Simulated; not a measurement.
# Pyridine (C5H5N): a spread of methods and bases

Aim: run pyridine (C5H5N) under a spread of inputs, and see what each costs and gives.

The runs use an electronic-structure code, Gaussian basis; the settings change from run to run.

## (1) The molecule

An earlier PBE0-D4 in a triple-zeta def2 set relaxation fixed the geometry.

SMILES `c1ccncc1`, 11 atoms, charge 0, spin multiplicity 1.

Atoms are counted from 1 here; the program's logs count them from 0.

Bond lengths: C1–C2 1.385 Å, C1–C6 1.385 Å, C1–H7 1.084 Å, C2–C3 1.387 Å, C2–H8 1.083 Å, C3–N4 1.328 Å, C3–H9 1.087 Å, N4–C5 1.328 Å, C5–C6 1.387 Å, C5–H10 1.087 Å, C6–H11 1.083 Å. Angles: C2–C1–C6 118.5°, C2–C1–H7 120.7°, C6–C1–H7 120.7°, C1–C2–C3 118.4°, C1–C2–H8 121.3°, C3–C2–H8 120.3°, C2–C3–N4 123.7°, C2–C3–H9 120.2°, N4–C3–H9 116.1°, C3–N4–C5 117.3°, N4–C5–C6 123.7°, N4–C5–H10 116.1°, C6–C5–H10 120.2°, C1–C6–C5 118.4°, C1–C6–H11 121.3°, C5–C6–H11 120.3°.

## (2) wB97X/6-31++G**

File in.yaml:

```yaml
crystal:
  periodic: [false, false, false]
  atoms:
    - {symbol: C, position_ang: [-0.662151, -0.770735, -0.612491]}
    - {symbol: C, position_ang: [-0.415620, -0.970081, 0.735757]}
    - {symbol: C, position_ang: [0.371468, -0.045531, 1.406837]}
    - {symbol: N, position_ang: [0.904800, 1.024802, 0.828452]}
    - {symbol: C, position_ang: [0.660635, 1.204214, -0.464909]}
    - {symbol: C, position_ang: [-0.112183, 0.341291, -1.228299]}
    - {symbol: H, position_ang: [-1.272178, -1.469780, -1.173482]}
    - {symbol: H, position_ang: [-0.823352, -1.824612, 1.262319]}
    - {symbol: H, position_ang: [0.583604, -0.173301, 2.465025]}
    - {symbol: H, position_ang: [1.106277, 2.085679, -0.918235]}
    - {symbol: H, position_ang: [-0.275999, 0.540854, -2.280476]}
basis:
  gaussian: {orbitals: "6-31++G**"}
hamiltonian: {xc: {name: wB97X}}
output: {forces: true}
```

The run is started by

```
> dft run in.yaml --threads 4 --pin off --events-out ev --progress --plain --max-ram 10444MiB
```

What it wrote:

```text
Functional definition: wB97X
  name "wB97X"
  cite "Chai & Head-Gordon, J. Chem. Phys. 128, 084106 (2008) doi:10.1063/1.2834918"
  cite "Becke, J. Chem. Phys. 107, 8554 (1997) doi:10.1063/1.475007"
  parameter omega = 0.3/bohr
  parameter cx = 0.157706
  parameter cx1 = 0.726479
  parameter cx2 = 1.04760
  parameter cx3 = -5.70635
  parameter cx4 = 13.2794
  parameter css1 = -4.33879
  parameter css2 = 18.2308
  parameter css3 = -31.7430
  parameter css4 = 17.2901
  parameter cos1 = 2.37031
  parameter cos2 = -11.3995
  parameter cos3 = 6.58405
  parameter cos4 = -3.78132
  # The coefficients of nought are those of the uniform gas.
  exchange = spin_sum(e_x_unif_sr(omega)*poly(b97_u_x, 1 - cx, cx1, cx2, cx3, cx4)) + cx*exact_x_sr(omega)
      + exact_x_lr(omega)
  correlation = spin_sum(e_c_pw_same_spin*poly(b97_u_same, 1, css1, css2, css3, css4))
      + integral(e_c_pw_opposite_spin*poly(b97_u_opposite, 1, cos1, cos2, cos3, cos4))
1302 factors; integrals over basis functions are off by at most 1.3e-3 eV
356 factors; integrals over basis functions are off by at most 1.7e-5 eV
mean field evaluation 1: about -6749.4769 eV, gradient 4.5e1 eV
mean field evaluation 2: about -6752.2388 eV, gradient 3.2e1 eV
mean field evaluation 4: about -6754.4538 eV, gradient 2.6e0 eV
mean field evaluation 8: about -6754.6503 eV, gradient 1.1e-1 eV
mean field evaluation 16: about -6754.6503 eV, gradient 1.2e-4 eV
mean field -6754.65032171 eV, -248.2288208563 hartree, gradient 6.9e-6 eV, S^2 0.000000; 0 other end points of the search recorded, 0 dependent functions left out
the calculation of the forces begins
reference -6754.65025060 eV, -248.2288182433 hartree; 21, 21 occupied and 123, 123 virtual orbitals, 1302 factors
Total energy: -6754.65025060 eV, -248.2288182433 hartree
Atom 0 at    -0.662151    -0.770735    -0.612491 Å, force    -0.122151    -0.140124    -0.112391 eV/Å
Atom 1 at    -0.415620    -0.970081     0.735757 Å, force    -0.082860    -0.174454     0.108949 eV/Å
Atom 2 at     0.371468    -0.045531     1.406837 Å, force    -0.006379    -0.117971     0.251503 eV/Å
Atom 3 at     0.904800     1.024802     0.828452 Å, force     0.227257     0.260443     0.208974 eV/Å
Atom 4 at     0.660635     1.204214    -0.464909 Å, force     0.063243     0.182964    -0.199174 eV/Å
Atom 5 at    -0.112183     0.341291    -1.228299 Å, force    -0.032741     0.042048    -0.215276 eV/Å
Atom 6 at    -1.272178    -1.469780    -1.173482 Å, force    -0.057478    -0.065809    -0.052805 eV/Å
Atom 7 at    -0.823352    -1.824612     1.262319 Å, force    -0.032777    -0.073090     0.052588 eV/Å
Atom 8 at     0.583604    -0.173301     2.465025 Å, force     0.020127     0.000919     0.070241 eV/Å
Atom 9 at     1.106277     2.085679    -0.918235 Å, force     0.034173     0.061424    -0.020360 eV/Å
Atom 10 at    -0.275999     0.540854    -2.280476 Å, force    -0.010415     0.023651    -0.092249 eV/Å
Dipole moment:    -0.280917    -0.321911    -0.258337 e Å
```

Wall time 8 s (4 threads of Arm Neoverse N1, shared host); peak memory 0.44 GiB.

Largest force 0.404 eV/Å, dipole 2.40 D.

## (3) HF/def2-SVPD

Set apart from the defaults: density fitting with cc-pVTZ-jkfit.

Changes to in.yaml since step 2:

```diff
@@ -15,4 +15,4 @@
 basis:
-  gaussian: {orbitals: "6-31++G**"}
-hamiltonian: {xc: {name: wB97X}}
+  gaussian: {orbitals: def2-SVPD, fitting: {mean_field: cc-pVTZ-jkfit}}
+hamiltonian: {xc: {name: HF}}
 output: {forces: true}
```

The command is unchanged.

What it wrote:

```text
Functional definition: HF
  name "HF"
  cite "Fock, Z. Phys. 61, 126 (1930) doi:10.1007/BF01340294"
  parent pbe
  exchange = exact_x
  correlation = 0
624 factors; integrals over basis functions are off by at most 1.4e-1 eV
mean field evaluation 1: about -6705.3374 eV, gradient 3.0e1 eV
mean field evaluation 2: about -6707.7932 eV, gradient 1.1e1 eV
mean field evaluation 4: about -6708.1334 eV, gradient 1.1e0 eV
mean field -6708.13657548 eV, -246.5194722107 hartree, gradient 1.9e-5 eV, S^2 0.000000; 0 other end points of the search recorded, 0 dependent functions left out
the calculation of the forces begins
reference -6708.13657548 eV, -246.5194722107 hartree; 21, 21 occupied and 139, 139 virtual orbitals, 624 factors
Total energy: -6708.13657548 eV, -246.5194722107 hartree
Atom 0 at    -0.662151    -0.770735    -0.612491 Å, force    -0.071861    -0.082530    -0.066166 eV/Å
Atom 1 at    -0.415620    -0.970081     0.735757 Å, force    -0.059220    -0.132422     0.095922 eV/Å
Atom 2 at     0.371468    -0.045531     1.406837 Å, force     0.303946     0.422911     0.105541 eV/Å
Atom 3 at     0.904800     1.024802     0.828452 Å, force    -0.424190    -0.486029    -0.390079 eV/Å
Atom 4 at     0.660635     1.204214    -0.464909 Å, force     0.256876     0.219519     0.410199 eV/Å
Atom 5 at    -0.112183     0.341291    -1.228299 Å, force    -0.018507     0.043428    -0.167414 eV/Å
Atom 6 at    -1.272178    -1.469780    -1.173482 Å, force     0.053632     0.061521     0.049379 eV/Å
Atom 7 at    -0.823352    -1.824612     1.262319 Å, force     0.047357     0.090856    -0.041590 eV/Å
Atom 8 at     0.583604    -0.173301     2.465025 Å, force    -0.040713     0.002613    -0.151868 eV/Å
Atom 9 at     1.106277     2.085679    -0.918235 Å, force    -0.071616    -0.131184     0.048527 eV/Å
Atom 10 at    -0.275999     0.540854    -2.280476 Å, force     0.024296    -0.008681     0.107550 eV/Å
Dipole moment:    -0.270661    -0.310159    -0.248906 e Å
```

Run time: 0.95 s. Hardware: 4 threads of Arm Neoverse N1, shared host.

Largest force 0.754 eV/Å, dipole 2.31 D.

## (4) PBE0-DH/cc-pVDZ

Changes to in.yaml since step 3:

```diff
@@ -15,4 +15,4 @@
 basis:
-  gaussian: {orbitals: def2-SVPD, fitting: {mean_field: cc-pVTZ-jkfit}}
-hamiltonian: {xc: {name: HF}}
+  gaussian: {orbitals: cc-pVDZ}
+hamiltonian: {xc: {name: PBE0-DH}}
 output: {forces: true}
```

Launched as before.

What it wrote:

```text
Functional definition: PBE0-DH
  name "PBE0-DH"
  cite "Brémond & Adamo, J. Chem. Phys. 135, 024106 (2011) doi:10.1063/1.3604569"
  cite "Perdew, Burke & Ernzerhof, Phys. Rev. Lett. 77, 3865 (1996) doi:10.1103/PhysRevLett.77.3865"
  parameter a = 1/2
  parameter c = 1/8
  exchange = (1 - a)*pbe_x + a*exact_x
  correlation = (1 - c)*pbe_c + c*(mp2_os + mp2_ss)
1011 factors; integrals over basis functions are off by at most 1.0e-3 eV
mean field evaluation 1: about -6740.8833 eV, gradient 3.5e1 eV
mean field evaluation 2: about -6741.5803 eV, gradient 3.4e1 eV
mean field evaluation 4: about -6744.6315 eV, gradient 3.7e0 eV
mean field evaluation 8: about -6744.6704 eV, gradient 5.1e-1 eV
mean field evaluation 16: about -6744.6710 eV, gradient 1.8e-4 eV
mean field -6744.67104174 eV, -247.8620890818 hartree, gradient 9.4e-6 eV, S^2 0.000000; 0 other end points of the search recorded, 0 dependent functions left out
6 core orbitals not correlated: weight in the atoms' cores, before any rotation towards them, 1.000 or more for the frozen orbitals, at most 0.000 for the correlated occupied ones
reference -6744.67105801 eV, -247.8620896796 hartree; 15, 15 occupied and 88, 88 virtual orbitals, 1011 factors
second order -27.41180897 eV of doubles, -0.00000000 eV of singles
the calculation of the forces begins
Total energy: -6748.09753413 eV, -247.9880103545 hartree
Atom 0 at    -0.662151    -0.770735    -0.612491 Å, force    -0.039694    -0.045635    -0.036563 eV/Å
Atom 1 at    -0.415620    -0.970081     0.735757 Å, force    -0.018328    -0.053051     0.057825 eV/Å
Atom 2 at     0.371468    -0.045531     1.406837 Å, force    -0.005696     0.019062    -0.064990 eV/Å
Atom 3 at     0.904800     1.024802     0.828452 Å, force     0.175714     0.201381     0.161575 eV/Å
Atom 4 at     0.660635     1.204214    -0.464909 Å, force    -0.021870    -0.050811     0.039684 eV/Å
Atom 5 at    -0.112183     0.341291    -1.228299 Å, force     0.001903     0.034289    -0.072952 eV/Å
Atom 6 at    -1.272178    -1.469780    -1.173482 Å, force    -0.102533    -0.117440    -0.094239 eV/Å
Atom 7 at    -0.823352    -1.824612     1.262319 Å, force    -0.071883    -0.147132     0.084670 eV/Å
Atom 8 at     0.583604    -0.173301     2.465025 Å, force     0.038756    -0.012577     0.168459 eV/Å
Atom 9 at     1.106277     2.085679    -0.918235 Å, force     0.074740     0.142748    -0.064147 eV/Å
Atom 10 at    -0.275999     0.540854    -2.280476 Å, force    -0.031110     0.029167    -0.179322 eV/Å
Dipole moment:    -0.245266    -0.281057    -0.225551 e Å
```

Run time: 6.5 s. Hardware: 4 threads of Arm Neoverse N1, shared host; peak memory 0.26 GiB.

Largest force 0.312 eV/Å, dipole 2.09 D.

## (5) B2GP-PLYP/pcseg-2

Changes to in.yaml since step 4:

```diff
@@ -15,4 +15,4 @@
 basis:
-  gaussian: {orbitals: cc-pVDZ}
-hamiltonian: {xc: {name: PBE0-DH}}
+  gaussian: {orbitals: pcseg-2}
+hamiltonian: {xc: {name: B2GP-PLYP}}
 output: {forces: true}
```

Launched as before.

What it wrote:

```text
Functional definition: B2GP-PLYP
  name "B2GP-PLYP"
  cite "Karton, Tarnopolsky, Lamère, Schatz & Martin, J. Phys. Chem. A 112, 12868 (2008) doi:10.1021/jp801805p"
  cite "Becke, Phys. Rev. A 38, 3098 (1988) doi:10.1103/PhysRevA.38.3098"
  cite "Lee, Yang & Parr, Phys. Rev. B 37, 785 (1988) doi:10.1103/PhysRevB.37.785"
  parameter a = 0.65
  parameter c = 0.36
  exchange = (1 - a)*b88_x + a*exact_x
  correlation = (1 - c)*lyp_c + c*(mp2_os + mp2_ss)
1495 factors; integrals over basis functions are off by at most 1.1e-3 eV
mean field evaluation 1: about -6735.1410 eV, gradient 4.4e1 eV
mean field evaluation 2: about -6735.4044 eV, gradient 4.4e1 eV
mean field evaluation 4: about -6740.0899 eV, gradient 4.4e0 eV
mean field evaluation 8: about -6740.1355 eV, gradient 5.5e-1 eV
mean field evaluation 16: about -6740.1362 eV, gradient 1.3e-4 eV
mean field -6740.13624756 eV, -247.6954384693 hartree, gradient 5.4e-6 eV, S^2 0.000000; 0 other end points of the search recorded, 0 dependent functions left out
6 core orbitals not correlated: weight in the atoms' cores, before any rotation towards them, 1.000 or more for the frozen orbitals, at most 0.000 for the correlated occupied ones
reference -6740.13637704 eV, -247.6954432276 hartree; 15, 15 occupied and 229, 229 virtual orbitals, 1495 factors
second order -30.46380443 eV of doubles, -0.00000000 eV of singles
the calculation of the forces begins
Total energy: -6751.10334663 eV, -248.0984719265 hartree
Atom 0 at    -0.662151    -0.770735    -0.612491 Å, force    -0.166652    -0.191109    -0.153313 eV/Å
Atom 1 at    -0.415620    -0.970081     0.735757 Å, force    -0.092245    -0.199687     0.133978 eV/Å
Atom 2 at     0.371468    -0.045531     1.406837 Å, force    -0.006406    -0.167263     0.366141 eV/Å
Atom 3 at     0.904800     1.024802     0.828452 Å, force     0.119055     0.136451     0.109474 eV/Å
Atom 4 at     0.660635     1.204214    -0.464909 Å, force     0.094239     0.267747    -0.285341 eV/Å
Atom 5 at    -0.112183     0.341291    -1.228299 Å, force    -0.033018     0.056179    -0.249205 eV/Å
Atom 6 at    -1.272178    -1.469780    -1.173482 Å, force     0.113035     0.129581     0.103998 eV/Å
Atom 7 at    -0.823352    -1.824612     1.262319 Å, force     0.076262     0.158128    -0.094489 eV/Å
Atom 8 at     0.583604    -0.173301     2.465025 Å, force    -0.044929     0.021906    -0.211937 eV/Å
Atom 9 at     1.106277     2.085679    -0.918235 Å, force    -0.091042    -0.177587     0.086855 eV/Å
Atom 10 at    -0.275999     0.540854    -2.280476 Å, force     0.031701    -0.034347     0.193837 eV/Å
Dipole moment:    -0.269254    -0.308547    -0.247612 e Å
```

It took 24 s on 4 threads of Arm Neoverse N1, shared host; peak memory 0.85 GiB.

Largest force 0.403 eV/Å, dipole 2.30 D.

## (6) r2SCAN/ANO-RCC-VTZP

Options: multiplicity 3, D4 dispersion.

Changes to in.yaml since step 5:

```diff
@@ -15,4 +15,5 @@
 basis:
-  gaussian: {orbitals: pcseg-2}
-hamiltonian: {xc: {name: B2GP-PLYP}}
+  gaussian: {orbitals: ANO-RCC-VTZP}
+magnetization: {spin_polarized: true, initial_magnetization: 2}
+hamiltonian: {xc: {name: r2SCAN}, dispersion: d4}
 output: {forces: true}
```

Same command.

What it wrote:

```text
Functional definition: r2SCAN
  name "r2SCAN"
  cite "Furness, Kaplan, Ning, Perdew & Sun, J. Phys. Chem. Lett. 11, 8208 (2020) doi:10.1021/acs.jpclett.0c02405"
  cite "Furness, Kaplan, Ning, Perdew & Sun, J. Phys. Chem. Lett. 11, 9248 (2020) doi:10.1021/acs.jpclett.0c03077"
  parent r2scan
  parameter k0 = 0.174
  parameter k1 = 0.065
  parameter a1 = 4.9479
  exchange = r2scan_x(k0 = k0, k1 = k1, a1 = a1)
  correlation = r2scan_c
1559 factors; their error is unknown
mean field evaluation 1: about -6743.0794 eV, gradient 4.7e1 eV
mean field evaluation 2: about -6717.9202 eV, gradient 8.0e1 eV
mean field evaluation 4: about -6751.0265 eV, gradient 2.4e1 eV
mean field evaluation 8: about -6753.7322 eV, gradient 6.7e-1 eV
mean field evaluation 16: about -6753.6934 eV, gradient 7.9e-3 eV
mean field evaluation 32: about -6752.2707 eV, gradient 1.0e1 eV
mean field evaluation 64: about -6753.5020 eV, gradient 8.8e-6 eV
mean field -6753.69334771 eV, -248.1936527106 hartree, gradient 2.3e-5 eV, S^2 2.029153; 10 other end points of the search recorded, 0 dependent functions left out
the calculation of the forces begins
reference -6753.69336774 eV, -248.1936534467 hartree; 22, 20 occupied and 228, 230 virtual orbitals, 1559 factors
Total energy: -6753.75852646 eV, -248.1960479856 hartree
Relativity: scalar
Atom 0 at    -0.662151    -0.770735    -0.612491 Å, force    -0.933131    -1.069297    -0.858109 eV/Å
Atom 1 at    -0.415620    -0.970081     0.735757 Å, force     0.588734     0.623082     0.661369 eV/Å
Atom 2 at     0.371468    -0.045531     1.406837 Å, force    -0.285354    -1.731377     3.006331 eV/Å
Atom 3 at     0.904800     1.024802     0.828452 Å, force    -0.842016    -0.964755    -0.774243 eV/Å
Atom 4 at     0.660635     1.204214    -0.464909 Å, force     0.599027     2.090609    -2.717901 eV/Å
Atom 5 at    -0.112183     0.341291    -1.228299 Å, force     0.621216     0.763369     0.451248 eV/Å
Atom 6 at    -1.272178    -1.469780    -1.173482 Å, force     0.037134     0.042577     0.034179 eV/Å
Atom 7 at    -0.823352    -1.824612     1.262319 Å, force     0.184043     0.175814     0.250865 eV/Å
Atom 8 at     0.583604    -0.173301     2.465025 Å, force    -0.097611    -0.142680    -0.017920 eV/Å
Atom 9 at     1.106277     2.085679    -0.918235 Å, force    -0.078131    -0.058626    -0.143771 eV/Å
Atom 10 at    -0.275999     0.540854    -2.280476 Å, force     0.206089     0.271283     0.107951 eV/Å
Dipole moment:     0.043408     0.049722     0.039906 e Å
```

Run time: 88 s. Hardware: 4 threads of Arm Neoverse N1, shared host; peak memory 1.3 GiB.

Largest force 3.481 eV/Å, dipole 0.37 D, ⟨S²⟩ 2.029.

## (7) PBE0-DH/def2-TZVPD

This run has high accuracy.

Changes to in.yaml since step 6:

```diff
@@ -15,5 +15,4 @@
 basis:
-  gaussian: {orbitals: ANO-RCC-VTZP}
-magnetization: {spin_polarized: true, initial_magnetization: 2}
-hamiltonian: {xc: {name: r2SCAN}, dispersion: d4}
-output: {forces: true}
+  gaussian: {orbitals: def2-TZVPD}
+hamiltonian: {xc: {name: PBE0-DH}}
+accuracy: high
```

Same command.

What it wrote:

```text
Functional definition: PBE0-DH
  name "PBE0-DH"
  cite "Brémond & Adamo, J. Chem. Phys. 135, 024106 (2011) doi:10.1063/1.3604569"
  cite "Perdew, Burke & Ernzerhof, Phys. Rev. Lett. 77, 3865 (1996) doi:10.1103/PhysRevLett.77.3865"
  parameter a = 1/2
  parameter c = 1/8
  exchange = (1 - a)*pbe_x + a*exact_x
  correlation = (1 - c)*pbe_c + c*(mp2_os + mp2_ss)
4404 factors; integrals over basis functions are off by at most 3.9e-9 eV
mean field evaluation 1: about -6741.4613 eV, gradient 4.6e1 eV
mean field evaluation 2: about -6741.5667 eV, gradient 4.6e1 eV
mean field evaluation 4: about -6746.4428 eV, gradient 4.9e0 eV
mean field evaluation 8: about -6746.4928 eV, gradient 7.0e-1 eV
mean field evaluation 16: about -6746.4939 eV, gradient 1.2e-4 eV
mean field -6746.49391443 eV, -247.9290784177 hartree, gradient 6.9e-8 eV, S^2 0.000000; 0 other end points of the search recorded, 0 dependent functions left out
6 core orbitals not correlated: weight in the atoms' cores, before any rotation towards them, 1.000 or more for the frozen orbitals, at most 0.000 for the correlated occupied ones
reference -6746.49391660 eV, -247.9290784974 hartree; 15, 15 occupied and 246, 246 virtual orbitals, 4404 factors
second order -32.58877784 eV of doubles, -0.00000000 eV of singles
Total energy: -6750.56751383 eV, -248.0787804344 hartree
```

Wall time 38 s (4 threads of Arm Neoverse N1, shared host); peak memory 2.2 GiB.

## (8) wB97/def2-mTZVPP

Set apart from the defaults: atoms shaken by 0.03 Å, finite nuclei.

File in.yaml:

```yaml
crystal:
  periodic: [false, false, false]
  atoms:
    - {symbol: C, position_ang: [-0.646936, -0.708351, -0.648264]}
    - {symbol: C, position_ang: [-0.405922, -0.977850, 0.722045]}
    - {symbol: C, position_ang: [0.359935, -0.041639, 1.357414]}
    - {symbol: N, position_ang: [0.909842, 1.081586, 0.854286]}
    - {symbol: C, position_ang: [0.704916, 1.246620, -0.481831]}
    - {symbol: C, position_ang: [-0.146433, 0.369996, -1.207205]}
    - {symbol: H, position_ang: [-1.249646, -1.484098, -1.168666]}
    - {symbol: H, position_ang: [-0.791563, -1.839479, 1.293152]}
    - {symbol: H, position_ang: [0.597237, -0.160487, 2.389404]}
    - {symbol: H, position_ang: [1.069641, 2.075044, -0.922508]}
    - {symbol: H, position_ang: [-0.261852, 0.592109, -2.294661]}
basis:
  gaussian: {orbitals: def2-mTZVPP, nuclear_model: gaussian}
hamiltonian: {xc: {name: wB97}}
```

Same command.

What it wrote:

```text
Functional definition: wB97
  name "wB97"
  cite "Chai & Head-Gordon, J. Chem. Phys. 128, 084106 (2008) doi:10.1063/1.2834918"
  cite "Becke, J. Chem. Phys. 107, 8554 (1997) doi:10.1063/1.475007"
  parameter omega = 0.4/bohr
  parameter cx1 = 1.13116
  parameter cx2 = -2.74915
  parameter cx3 = 12.0900
  parameter cx4 = -5.71642
  parameter css1 = -2.55352
  parameter css2 = 11.8926
  parameter css3 = -26.9452
  parameter css4 = 17.0927
  parameter cos1 = 3.99051
  parameter cos2 = -17.0066
  parameter cos3 = 1.07292
  parameter cos4 = 8.88211
  # The coefficients of nought are those of the uniform gas.
  exchange = spin_sum(e_x_unif_sr(omega)*poly(b97_u_x, 1, cx1, cx2, cx3, cx4)) + exact_x_lr(omega)
  correlation = spin_sum(e_c_pw_same_spin*poly(b97_u_same, 1, css1, css2, css3, css4))
      + integral(e_c_pw_opposite_spin*poly(b97_u_opposite, 1, cos1, cos2, cos3, cos4))
1364 factors; their error is unknown
421 factors; integrals over basis functions are off by at most 2.4e-5 eV
mean field evaluation 1: about -6752.7338 eV, gradient 3.9e1 eV
mean field evaluation 2: about -6754.7187 eV, gradient 2.8e1 eV
mean field evaluation 4: about -6756.2475 eV, gradient 2.4e0 eV
mean field evaluation 8: about -6756.2663 eV, gradient 1.5e-1 eV
mean field evaluation 16: about -6756.2265 eV, gradient 7.6e-4 eV
mean field -6756.22646676 eV, -248.2867431188 hartree, gradient 3.1e-5 eV, S^2 0.000000; 0 other end points of the search recorded, 0 dependent functions left out
reference -6756.22645799 eV, -248.2867427963 hartree; 21, 21 occupied and 123, 123 virtual orbitals, 1364 factors
Total energy: -6756.22645799 eV, -248.2867427963 hartree
```

It took 5.5 s on 4 threads of Arm Neoverse N1, shared host; peak memory 0.27 GiB.

(Part 1 of 2 ends here.)
